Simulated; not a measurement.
1T (CdI2-type) HfS2, treated with r²SCAN (plane waves, PAW).

Numerical settings: plane-wave cutoff 560 eV, 12×12×6 k mesh (along the axes of the cell as run), Fermi–Dirac smearing 0.01 eV, scalar-relativistic PAW data made under PBE.

Cell (relaxed at this level):

```xyz
3
Lattice="1.8238 -3.1589 0.0000 1.8238 3.1589 0.0000 0.0000 0.0000 6.1337" Properties=species:S:1:pos:R:3 pbc="T T T"
Hf     0.0000     0.0000     0.0000
S      1.8238     1.0530     1.4327
S      1.8238    -1.0530     4.7010
```

Predict the bulk modulus, band gap, smallest direct gap on the k points sampled and Γ–Γ gap.


* **bulk modulus**: 14.7 GPa
* **band gap**: 1.55 eV
* **smallest direct gap on the k points sampled**: 2.29 eV
* **Γ–Γ gap**: 2.40 eV

Measured, for comparison: band gap 1.8 eV (temperature not stated, not corrected to a static lattice, fundamental, indirect, our sources range from 1.80 to 1.96; as tabulated in Rybak et al. (2022), arXiv:2210.12074).

Note: for a layered or molecular solid the relaxed cell lies over 5 % above the published volume, where the minimum can be shallow; the cell comes from a level without a dispersion term, which matters for the spacing of layers, chains or molecules; the bulk modulus comes from volumes at which shape and atoms were relaxed.

Spin–orbit coupling is not included.

Cost on a shared machine: very roughly 7 core-minutes.
